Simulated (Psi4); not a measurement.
H3Si (SMILES [SiH3-]), charge -1, singlet, at the geometry of the source list (a gas-phase anion, which may not be bound at this level); WB97X/def2-TZVP run with Psi4.

Psi4 was given this input:
```
memory 2 GB

molecule mol {
-1 1
Si    0.214034    0.214034    0.214034
H    -0.642101   -0.642101    1.070169
H    -0.642101    1.070169   -0.642101
H     1.070169   -0.642101   -0.642101
}

set {
  basis def2-tzvp
  reference rks
  scf_type pk
  puream true
  d_convergence 1e-8
  dft_radial_points 99
  dft_spherical_points 590
}

energy('wb97x')
print_variables()
```

What the program printed (banner, timings and long lists left out):

```
   => Loading Basis Set <=

    Name: DEF2-TZVP
    Role: ORBITAL
    Keyword: BASIS

         ---------------------------------------------------------
                                   SCF
               by Justin Turney, Rob Parrish, Andy Simmonett
                          and Daniel G. A. Smith
                              RKS Reference
         ---------------------------------------------------------

  ==> Geometry <==

    Molecular point group: cs
    Full point group: C3

    Geometry (in Angstrom), charge = -1, multiplicity = 1:

       Center              X                  Y                   Z               Mass
    ------------   -----------------  -----------------  -----------------  -----------------
         SI           0.039361810888    -0.027833003399     0.000000000000    27.976926534650
         H            0.039361810888     0.828301996601     1.210757728222     1.007825032230
         H            0.039361810888     0.828301996601    -1.210757728222     1.007825032230
         H           -1.171395917334    -0.883968003399     0.000000000000     1.007825032230

  Running in cs symmetry.

  Rotational constants: A =      4.65492  B =      4.65492  C =      2.85257 [cm^-1]
  Rotational constants: A = 139550.89510  B = 139550.89510  C =  85518.00625 [MHz]
  Nuclear repulsion =   15.643727452333430

  Charge       = -1
  Multiplicity = 1
  Electrons    = 18
  Nalpha       = 9
  Nbeta        = 9

  ==> Algorithm <==

  SCF Algorithm Type is PK.
  DIIS enabled.
  MOM disabled.
  Fractional occupation disabled.
  Guess Type is SAD.
  Energy threshold   = 1.00e-06
  Density threshold  = 1.00e-08
  Integral threshold = 1.00e-12

  ==> Primary Basis <==

  Basis Set: DEF2-TZVP
    Blend: DEF2-TZVP
    Number of shells: 25
    Number of basis functions: 55
    Number of Cartesian functions: 60
    Spherical Harmonics?: true
    Max angular momentum: 3

  ==> DFT Potential <==

   => LibXC <=

    Version 7.1.2
    S. Lehtola, C. Steigemann, M. J. T. Oliveira, and M. A. L. Marques,  SoftwareX 7, 1–5 (2018) (10.1016/j.softx.2017.11.002)

   => Composite Functional: WB97X <=

    wB97X Hyb-GGA Exchange-Correlation Functional

    J.-D. Chai and M. Head-Gordon,  J. Chem. Phys. 128, 084106 (2008) (10.1063/1.2834918)

    Deriv               =              1
    GGA                 =           TRUE
    Meta                =          FALSE

    Exchange Hybrid     =           TRUE
    MP2 Hybrid          =          FALSE

   => Exchange-Correlation Functionals <=

    1.0000   wB97X range-separated functional

   => Exact (HF) Exchange <=

    0.8423            HF,LR [omega = 0.3000]
    0.1577               HF

   => LibXC Density Thresholds  <==

    XC_HYB_GGA_XC_WB97X:  1.00E-14

   => Molecular Quadrature <=

    Radial Scheme          =       TREUTLER
    Pruning Scheme         =           NONE
    Nuclear Scheme         =       TREUTLER

    Blocking Scheme        =         OCTREE
    BS radius alpha        =              1
    Pruning alpha          =              1
    Radial Points          =             99
    Spherical Points       =            590
    Total Points           =         224739
    Total Blocks           =           1711
    Max Points             =            256
    Max Functions          =             55
    Weights Tolerance      =       1.00E-15

  ==> Integral Setup <==

  Using in-core PK algorithm.
   Calculation information:
      Number of atoms:                   4
      Number of AO shells:              25
      Number of primitives:             45
      Number of atomic orbitals:        60
      Number of basis functions:        55

      Integral cutoff                 1.00e-12
      Number of threads:                 1

  Performing in-core PK
  Using 3559710 doubles for integral storage.
  We computed 52975 shell quartets total.
  Whereas there are 52975 unique shell quartets.

  Computing range-separated integrals for PK
  We computed 52975 wK shell quartets total.
  Whereas there are 52975 wK unique shell quartets.

  ==> DiskJK: Disk-Based J/K Matrices <==

    J tasked:                  Yes
    K tasked:                  Yes
    wK tasked:                 Yes
    Omega:               3.000E-01
    Schwarz Cutoff:          1E-12

  Minimum eigenvalue in the overlap matrix is 1.0978310346E-02.
  Reciprocal condition number of the overlap matrix is 2.5252246401E-03.
    Using symmetric orthogonalization.

  ==> Pre-Iterations <==

  SCF Guess: Superposition of Atomic Densities via on-the-fly atomic UHF (no occupation information).

   -------------------------
    Irrep   Nso     Nmo
   -------------------------
     A'        36      36
     A"        19      19
   -------------------------
    Total      55      55
   -------------------------

  ==> Iterations <==

                        Total Energy        Delta E     RMS |[F,P]|

   @RKS iter SAD:  -290.73716578736293   -2.90737e+02   0.00000e+00
   @RKS iter   1:  -291.17877034528453   -4.41605e-01   9.14232e-03 ADIIS/DIIS
   @RKS iter   2:  -291.24263897521422   -6.38686e-02   5.38291e-03 ADIIS/DIIS
   @RKS iter   3:  -291.25557900844302   -1.29400e-02   4.45000e-04 ADIIS/DIIS
   @RKS iter   4:  -291.25595210165233   -3.73093e-04   1.31059e-04 ADIIS/DIIS
   @RKS iter   5:  -291.25602382631172   -7.17247e-05   2.34326e-05 DIIS
   @RKS iter   6:  -291.25602649095714   -2.66465e-06   6.72056e-06 DIIS
   @RKS iter   7:  -291.25602675476398   -2.63807e-07   1.59548e-06 DIIS
   @RKS iter   8:  -291.25602677343699   -1.86730e-08   5.50518e-07 DIIS
   @RKS iter   9:  -291.25602677514229   -1.70530e-09   6.28019e-08 DIIS
   @RKS iter  10:  -291.25602677515775   -1.54614e-11   1.26178e-08 DIIS
   @RKS iter  11:  -291.25602677515843   -6.82121e-13   1.91075e-09 DIIS
  Energy and wave function converged.

  ==> Post-Iterations <==

   Electrons on quadrature grid:
      Ntotal   =   18.0000000213 ; deviation = 2.125e-08

    Orbital Energies [Eh]
    ---------------------

    Doubly Occupied:

       1Ap   -65.837764     2Ap    -5.101483     3Ap    -3.457371
       1App   -3.457371     4Ap    -3.453979     5Ap    -0.406123
       6Ap    -0.218509     2App   -0.218509     7Ap    -0.029110

    Virtual:

       3App    0.317589     8Ap     0.317589     9Ap     0.328207
      10Ap     0.442458     4App    0.442458    11Ap     0.450300
      12Ap     0.499454     5App    0.517676    13Ap     0.517676
       6App    0.605459    14Ap     0.605459    15Ap     0.674293
      16Ap     0.734330    17Ap     0.888144     7App    0.888144
       8App    1.241187    18Ap     1.286247     9App    1.286247
      10App    1.312676    19Ap     1.312677    20Ap     1.337050
      21Ap     1.345874    11App    1.369459    22Ap     1.369459
      23Ap     1.464585    12App    1.464585    24Ap     1.534392
      25Ap     1.629338    26Ap     1.704006    13App    1.704007
      27Ap     2.145793    28Ap     2.183265    14App    2.183265
      29Ap     2.308709    15App    2.308710    16App    2.391001
      30Ap     2.629756    17App    2.662231    31Ap     2.662231
      32Ap     2.902942    18App    3.142152    33Ap     3.142152
      34Ap     6.421394    35Ap     6.518844    19App    6.518844
      36Ap    10.645820

    Final Occupation by Irrep:
             Ap   App
    DOCC [     7,    2 ]
    NA   [     7,    2 ]
    NB   [     7,    2 ]

  @RKS Final Energy:  -291.25602677515843

   => Energetics <=

    Nuclear Repulsion Energy =             15.6437274523334295
    One-Electron Energy =                -438.3432130270634843
    Two-Electron Energy =                 147.8677195262304451
    DFT Exchange-Correlation Energy =     -16.4242607266588152
    Empirical Dispersion Energy =           0.0000000000000000
    VV10 Nonlocal Energy =                  0.0000000000000000
    Total Energy =                       -291.2560267751584320

Computation Completed

Properties will be evaluated at   0.000000,   0.000000,   0.000000 [a0]

Properties computed using the SCF density matrix

 Multipole Moments:

 ------------------------------------------------------------------------------------
     Multipole            Electronic (a.u.)      Nuclear  (a.u.)        Total (a.u.)
 ------------------------------------------------------------------------------------

 L = 1.  Multiply by 2.5417464519 to convert [e a0] to [Debye]
 Dipole X            :          0.7497047           -1.0234888           -0.2737841
 Dipole Y            :         -0.5301216            0.7237159            0.1935943
 Dipole Z            :          0.0000000            0.0000000            0.0000000
 Magnitude           :                                                    0.3353155

 ------------------------------------------------------------------------------------

  Variable Map:
  ----------------------------------------------------------------------------
  "CURRENT ENERGY"              =>    -291.256026775158
  "CURRENT REFERENCE ENERGY"    =>    -291.256026775158
  "DD SOLVATION ENERGY"         =>       0.000000000000
  "DFT FUNCTIONAL TOTAL ENERGY" =>    -291.256026775158
  "DFT TOTAL ENERGY"            =>    -291.256026775158
  "DFT VV10 ENERGY"             =>       0.000000000000
  "DFT XC ENERGY"               =>     -16.424260726659
  "GRID ELECTRONS ALPHA"        =>       9.000000010626
  "GRID ELECTRONS BETA"         =>       9.000000010626
  "GRID ELECTRONS TOTAL"        =>      18.000000021251
  "NUCLEAR REPULSION ENERGY"    =>      15.643727452333
  "ONE-ELECTRON ENERGY"         =>    -438.343213027063
  "PCM POLARIZATION ENERGY"     =>       0.000000000000
  "PE ENERGY"                   =>       0.000000000000
  "SCF ITERATION ENERGY"        =>    -291.256026775158
  "SCF ITERATIONS"              =>      11.000000000000
  "SCF TOTAL ENERGY"            =>    -291.256026775158
  "TWO-ELECTRON ENERGY"         =>     147.867719526230
  "XC GRID RADIAL POINTS"       =>      99.000000000000
  "XC GRID SPHERICAL POINTS"    =>     590.000000000000
  "XC GRID TOTAL POINTS"        =>  224739.000000000000

  Array Variable Map:
  ----------------------------------------------------------------------------
  "CURRENT DIPOLE"              =>      -0.273784070490 ... 0.000000000000 1 by 3
  "SCF DIPOLE"                  =>      -0.273784070490 ... 0.000000000000 1 by 3
  "SCF TOTAL ENERGIES"          =>    -290.737165787363 ... -291.256026775158 1 by 12
```
